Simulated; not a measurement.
System: cuprite Ag2O. Method: r²SCAN (PAW).

Run with plane-wave cutoff 560 eV, 8×8×8 k mesh, Fermi–Dirac smearing 0.01 eV, no spin polarisation, scalar-relativistic PAW data made under PBE.

Response to compression and expansion:

| V (Å³/atom) | P (GPa) | direct gap at Γ (eV) |
|---|---|---|
| 16.863 | 5.98 | 0.338 |
| 17.222 | 3.74 | 0.303 |
| 17.580 | 1.75 | 0.270 |
| 17.939 | -0.01 | 0.240 |
| 18.298 | -1.57 | 0.213 |
| 18.657 | -2.94 | 0.188 |
| 19.016 | -4.16 | 0.165 |

A straight line through the gaps at Γ against ln V gives a volume deformation potential dE_g(Γ)/d ln V of -1.4 eV: the gap at Γ widens under compression.

Measured, for comparison: band gap 1.2 eV (temperature not stated, not corrected to a static lattice, photoconductivity; as tabulated in He and Franchini (2017), arXiv:1706.08159).

Spin–orbit coupling is not included; it can close a gap this small.

The program is an electronic-structure code.
